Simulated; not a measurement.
**Black phosphorus: properties by level of theory**

Reference values: band gap 0.35 eV (measured, temperature not stated, not corrected to a static lattice; as tabulated in Das et al. (2018), arXiv:1807.05623).

```
level (code)      cohesive energy (eV/atom)  band gap (eV)
----------------  -------------------------  -------------
LDA                            [?]           0.00
r²SCAN                         [?]           0.00
r²SCAN0                        [?]            [?]
r²SCANh                       3.32           0.70
```

Question: Fill in the missing entries.

Answer: 
- LDA, cohesive energy (eV/atom): 4.41
- r²SCAN, cohesive energy (eV/atom): 3.39
- r²SCAN0, cohesive energy (eV/atom): 3.24
- r²SCAN0, band gap (eV): 0.81

Computed values are for a static lattice. A gap of zero means that the bands touch or overlap; how far they overlap is not shown.  r²SCANh: the cell comes from a level without a dispersion term, which matters for the spacing of layers, chains or molecules. Band gaps are at the measured cell (atoms relaxed with PBEsol), but for r²SCANh at the level's own equilibrium cell, so its gap is not directly comparable with the others. Cohesive energies are at each level's own relaxed cell. Cutoffs and k meshes differ between the levels. The program's density-functional and Hartree–Fock values are scalar-relativistic unless marked +SOC, with PAW data made under PBE.

Caveats: LDA has no dispersion term either, though it tends to give short spacings of layers, chains or molecules (LDA); for a layered or molecular solid the relaxed cell lies over 5 % above the published volume, where the minimum can be shallow (r²SCAN, r²SCAN0, r²SCANh); the cell comes from a level without a dispersion term, which matters for the spacing of layers, chains or molecules (r²SCAN, r²SCAN0, r²SCANh). The program's density-functional and Hartree–Fock values are scalar-relativistic unless marked +SOC, with PAW data made under PBE.

Unless a cell is named, each level is at its own relaxed cell (LDA 17.31, r²SCAN 20.71, r²SCAN0 20.50, r²SCANh 20.62 Å³/atom).

Free atoms are spin-polarised, in the lowest state found; at levels without +SOC their spin–orbit coupling is left out.

Computed values are for the static lattice.
